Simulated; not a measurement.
# BH2I: a spread of methods and bases

How do the results and run time of BH2I respond when the settings are drawn wide?

Computed with an electronic-structure code, Gaussian basis. Level: the settings change from run to run.

1 further run of the same task is left out (set aside as unsound or not needed). Runs told in other sessions of the task aren't counted.

**1. The geometry**

The structure was relaxed beforehand with PBE-D4 in a triple-zeta def2 set. I takes a core potential in def2 sets; no spin-orbit term is included.

4 atoms, charge 0, spin multiplicity 1.

Atoms are counted from 1 here; the program's logs count them from 0.

Bond lengths: B1–H2 1.194 Å, B1–H3 1.194 Å, B1–I4 2.109 Å. Angles: H2–B1–H3 124.9°, H2–B1–I4 117.5°, H3–B1–I4 117.5°.

**2. B2GP-PLYP/def2-mTZVP**

This run has atoms shaken by 0.08 Å, a grid of angular degree 47.

Input file in.yaml:

```yaml
crystal:
  periodic: [false, false, false]
  atoms:
    - {symbol: B, position_ang: [0.147153, 0.255370, -0.090123]}
    - {symbol: H, position_ang: [1.316183, 0.252823, 0.189053]}
    - {symbol: H, position_ang: [-0.410027, 1.203615, 0.038755]}
    - {symbol: I, position_ang: [-0.893353, -1.622621, -0.108120]}
basis:
  gaussian: {orbitals: def2-mTZVP, final_grid: {core_spheres: 20, valence_spheres: 16, degree: 47}}
hamiltonian: {xc: {name: B2GP-PLYP}}
output: {forces: true}
```

Launch:

```console
$ dft run in.yaml --threads 4 --pin off --events-out ev --progress --plain --max-ram 3916MiB
```

The program printed, cut to the lines that bear on the results:

```text
Functional definition: B2GP-PLYP
  name "B2GP-PLYP"
  cite "Karton, Tarnopolsky, Lamère, Schatz & Martin, J. Phys. Chem. A 112, 12868 (2008) doi:10.1021/jp801805p"
  cite "Becke, Phys. Rev. A 38, 3098 (1988) doi:10.1103/PhysRevA.38.3098"
  cite "Lee, Yang & Parr, Phys. Rev. B 37, 785 (1988) doi:10.1103/PhysRevB.37.785"
[...]
581 factors; integrals over basis functions are off by at most 1.0e-3 eV
[...]
mean field -8794.02901570 eV, -323.1746055199 hartree, gradient 9.7e-6 eV, S^2 0.000000; 0 other end points of the search recorded, 0 dependent functions left out
5 core orbitals not correlated: weight in the atoms' cores, before any rotation towards them, 1.000 or more for the frozen orbitals, at most 0.000 for the correlated occupied ones
reference -8794.02910923 eV, -323.1746089573 hartree; 11, 11 occupied and 45, 45 virtual orbitals, 581 factors
second order -7.29802585 eV of doubles, -0.00000000 eV of singles
[...]
Total energy: -8796.65639854 eV, -323.2711600584 hartree
Atom 0 at     0.147153     0.255370    -0.090123 Å, force     1.575771    -1.990715     1.244484 eV/Å
Atom 1 at     1.316183     0.252823     0.189053 Å, force    -0.409087    -0.268353    -0.646457 eV/Å
Atom 2 at    -0.410027     1.203615     0.038755 Å, force    -1.417260     1.760388    -0.347372 eV/Å
Atom 3 at    -0.893353    -1.622621    -0.108120 Å, force     0.250575     0.498680    -0.250655 eV/Å
Dipole moment:     0.053786     0.123879    -0.031298 e Å
```

It took 1.6 s on 4 threads of Arm Neoverse V1, shared host.

Largest force 2.827 eV/Å, dipole 0.67 D.

**3. CAM-B3LYP/def2-mTZVPP**

Options: D3(BJ) with three-body dispersion, the search for lower states set to full.

Input file in.yaml:

```yaml
crystal:
  periodic: [false, false, false]
  atoms:
    - {symbol: B, position_ang: [0.129359, 0.215155, 0.007920]}
    - {symbol: H, position_ang: [1.320822, 0.142063, 0.041897]}
    - {symbol: H, position_ang: [-0.493422, 1.234088, 0.007676]}
    - {symbol: I, position_ang: [-0.956750, -1.591306, -0.057503]}
basis:
  gaussian: {orbitals: def2-mTZVPP}
hamiltonian: {xc: {name: CAM-B3LYP}, dispersion: d3bjatm}
scf: {lower_state_search: full}
output: {forces: true}
```

The command is unchanged.

The program printed, cut to the lines that bear on the results:

```text
Functional definition: CAM-B3LYP
  name "CAM-B3LYP"
  cite "Yanai, Tew & Handy, Chem. Phys. Lett. 393, 51 (2004) doi:10.1016/j.cplett.2004.06.011"
  cite "Iikura, Tsuneda, Yanai & Hirao, J. Chem. Phys. 115, 3540 (2001) doi:10.1063/1.1383587"
  cite "Becke, Phys. Rev. A 38, 3098 (1988) doi:10.1103/PhysRevA.38.3098"
  cite "Lee, Yang & Parr, Phys. Rev. B 37, 785 (1988) doi:10.1103/PhysRevB.37.785"
  cite "Vosko, Wilk & Nusair, Can. J. Phys. 58, 1200 (1980) doi:10.1139/p80-159"
[...]
  # Exact exchange under (alpha + beta erf(omega r))/r, Becke's under what is left of 1/r.
[...]
609 factors; integrals over basis functions are off by at most 8.0e-4 eV
188 factors; integrals over basis functions are off by at most 5.1e-5 eV
[...]
mean field -8807.03411103 eV, -323.6525339584 hartree, gradient 2.1e-5 eV, S^2 0.000000; 0 other end points of the search recorded, 0 dependent functions left out
[...]
reference -8807.03421286 eV, -323.6525377005 hartree; 16, 16 occupied and 49, 49 virtual orbitals, 609 factors
Total energy: -8807.08484961 eV, -323.6543985666 hartree
Atom 0 at     0.129359     0.215155     0.007920 Å, force     0.093649     0.155706     0.003843 eV/Å
Atom 1 at     1.320822     0.142063     0.041897 Å, force    -0.313383     0.048233    -0.007752 eV/Å
Atom 2 at    -0.493422     1.234088     0.007676 Å, force     0.189400    -0.254402     0.001732 eV/Å
Atom 3 at    -0.956750    -1.591306    -0.057503 Å, force     0.030334     0.050463     0.002177 eV/Å
Dipole moment:     0.056061     0.093245     0.003413 e Å
```

It took 0.65 s on 4 threads of Arm Neoverse V1, shared host.

Largest force 0.317 eV/Å, dipole 0.52 D.

**4. revPBE/def2-TZVP**

Set apart from the defaults: charge -1, multiplicity 2, finite nuclei, D4 dispersion.

in.yaml, as its differences from that of step 3:

```diff
@@ -8,5 +8,6 @@
 basis:
-  gaussian: {orbitals: def2-mTZVPP}
-hamiltonian: {xc: {name: CAM-B3LYP}, dispersion: d3bjatm}
-scf: {lower_state_search: full}
-output: {forces: true}
+  gaussian: {orbitals: def2-TZVP, nuclear_model: gaussian}
+total_charge: -1
+magnetization: {spin_polarized: true, initial_magnetization: 1}
+hamiltonian: {xc: {name: revPBE}, dispersion: d4}
+scf: {omitted_lower_state_checks: [starts]}
```

Same command.

The program printed:

```text
Functional definition: revPBE
  name "revPBE"
  cite "Zhang & Yang, Phys. Rev. Lett. 80, 890 (1998) doi:10.1103/PhysRevLett.80.890"
  cite "Perdew, Burke & Ernzerhof, Phys. Rev. Lett. 77, 3865 (1996) doi:10.1103/PhysRevLett.77.3865"
  parameter kappa = 1.245
  parameter beta = 0.06672455060314922
  exchange = pbe_x(kappa = kappa, mu = beta*pi^2/3)
  correlation = pbe_c(beta = beta)
these checks for a lower state are left out or cut short: starts
624 factors; their error is unknown
mean field evaluation 1: about -8805.3789 eV, gradient 3.0e1 eV
mean field evaluation 2: about -8787.7889 eV, gradient 5.4e1 eV
mean field evaluation 4: about -8811.3022 eV, gradient 4.4e0 eV
mean field evaluation 8: about -8811.3638 eV, gradient 1.4e-1 eV
mean field evaluation 16: about -8811.3545 eV, gradient 1.0e-4 eV
mean field -8811.35452906 eV, -323.8113063925 hartree, gradient 3.9e-5 eV, S^2 0.754698; 0 other end points of the search recorded, 0 dependent functions left out
reference -8811.35457336 eV, -323.8113080203 hartree; 17, 16 occupied and 76, 77 virtual orbitals, 624 factors
Total energy: -8811.53687278 eV, -323.8180074004 hartree
Checks for a lower state left out: starts
```

Wall time 0.75 s (4 threads of Arm Neoverse V1, shared host).

⟨S²⟩ 0.755.

**5. The runs in one table**

| level | charge | multiplicity | geometry | functions | energy (eV) | time |
| --- | --- | --- | --- | --- | --- | --- |
| B2GP-PLYP/def2-mTZVP | 0 | 1 | shaken | 61 | -8796.656 | 1.6 s |
| CAM-B3LYP/def2-mTZVPP | 0 | 1 | relaxed | 65 | -8807.085 | 0.65 s |
| revPBE/def2-TZVP | -1 | 2 | relaxed | 93 | -8811.537 | 0.75 s |

**6. Summary of results**

| quantity | value |
| --- | --- |
| runs | 3 |
| quickest | CAM-B3LYP/def2-mTZVPP, 0.65 s |
| slowest | B2GP-PLYP/def2-mTZVP, 1.6 s |

In words: The runs differ in state or geometry as well as level, so their energies can't be set against each other. B2GP-PLYP/def2-mTZVP took 3 times as long as CAM-B3LYP/def2-mTZVPP. The jobs differ in tasks and options as well as level. At the PBE-D4/def2-TZVP geometry and in the same state, the sound runs without point charges leave forces up to 0.32 eV/Å (CAM-B3LYP/def2-mTZVPP), against 2.8 eV/Å where the atoms were moved.
